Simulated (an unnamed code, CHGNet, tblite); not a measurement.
How well does each level of theory give the lattice constant a of 2H WSe2?

Reference value: 3.282 Å (measured, 300 K, not corrected to a static lattice; as tabulated in arXiv:1605.07067).

Question: What do GFN1-xTB, CHGNet-r²SCAN, PBE, PBE-D4, HSE06-D3(BJ) give, and how far is each from the reference?

Answer: 
```json
[
 {"level (code)": "GFN1-xTB (tblite)", "value (Å)": "3.274", "difference (%)": "-0.24"},
 {"level (code)": "CHGNet-r²SCAN", "value (Å)": "3.321", "difference (%)": "+1.19"},
 {"level (code)": "PBE (unnamed code)", "value (Å)": "3.321", "difference (%)": "+1.19"},
 {"level (code)": "PBE-D4 (unnamed code)", "value (Å)": "3.279", "difference (%)": "-0.09"},
 {"level (code)": "HSE06-D3(BJ) (unnamed code)", "value (Å)": "3.236", "difference (%)": "-1.40"}
]
```

The reference is not for a static lattice or low temperature, so close values are not ranked against it.

The reference isn't brought to a static lattice, while the calculations are for one, so the differences are not the levels' errors alone. The crystal itself was run without spin with PBE, PBE-D4; a magnetic state was not tried in these runs. Density-functional levels without +SOC have no spin–orbit coupling. GFN1-xTB keeps the 2H structure, with a shorter c (12.43 Å) than PBE-D4 (12.83 Å). GFN1-xTB: the method was fitted mainly to molecules. GFN1-xTB: the run uses a supercell at the zone centre in place of a k mesh. PBE: for a layered or molecular solid the relaxed cell lies over 5 % above the published volume, where the minimum can be shallow. PBE: the cell comes from a level without a dispersion term, which matters for the spacing of layers, chains or molecules. Cutoffs and k meshes differ between the levels. The unnamed code's density-functional and Hartree–Fock values are scalar-relativistic unless marked +SOC, with PAW data made under PBE.

Machine-learned potentials (CHGNet-r²SCAN) are trained on DFT data: a solid inside that data is no test of them.

Differences are worked out from the printed values.

The unnamed code is a quantum-chemistry and plane-wave program.
